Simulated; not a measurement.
# Property card for FePt₃

These are results of DFT PBE, scalar-relativistic, plane waves, PAW, not measurements.

Cutoff 420 eV; k points 12×12×12 on the computed 4-atom cell (Γ-centred); Gaussian smearing, width 0.10 eV; collinear spin from starting moments 3.66 0.43 0.43 0.43 μB.

The structure is relaxed at this level of theory with its symmetry kept. Whether it is the stable form of this composition wasn't checked.

The structure is cubic, space group Pm-3m (No. 221). Conventional cell: a = 3.912 Å, b = 3.912 Å, c = 3.912 Å, α = 90.00°, β = 90.00°, γ = 90.00°. Around Fe (site symmetry m-3m) lie 12 Pt at 2.77 Å. Pt (site symmetry 4/mmm) has 4 Fe at 2.77 Å and 8 Pt at 2.77 Å as nearest neighbours.

```
Volume per atom                                                   : 101.0 bohr³
Formation energy from the elements' standard states (uncorrected) : -0.194 eV/atom
Kohn–Sham band gap                                                : none (metal)
Density of states at the Fermi level                              : 3.96 states/eV per cell
Löwdin character within 0.5 eV of the Fermi level                 : Pt 5d 48 %, Fe 3d 43 %
Bulk modulus                                                      : 225 GPa
Its pressure derivative                                           : 5.0
Bader charges (e)                                                 : Fe (1 in the cell) 0.91, Pt (3 in the cell) -0.30
Total moment                                                      : 4.43 μB per cell
Site moments (μB; atoms counted from 1 over the whole cell)       : Fe (atom 1) 3.32, Pt (atom 2) 0.39, Pt (atom 3) 0.39, Pt (atom 4) 0.39
```

Spin-orbit coupling is left out, which matters for the bands of heavy elements.

Only this magnetic start was tried.

Time and hardware: 11 of the runs behind this needed 4.2 s to 2.1 min of wall time each (median 22 s), on 1 to 2 threads of Intel Xeon Platinum 8259CL (Skylake/Cascade Lake) or Intel Xeon Platinum 8488C (Sapphire Rapids), where recorded. For example: PBE single point (7 runs), 20 to 23 s each on one thread; PBE cell relaxation, 2.1 min on 2 threads. Each time covers all that its run computed. Some hosts were shared, and the program was a development build.
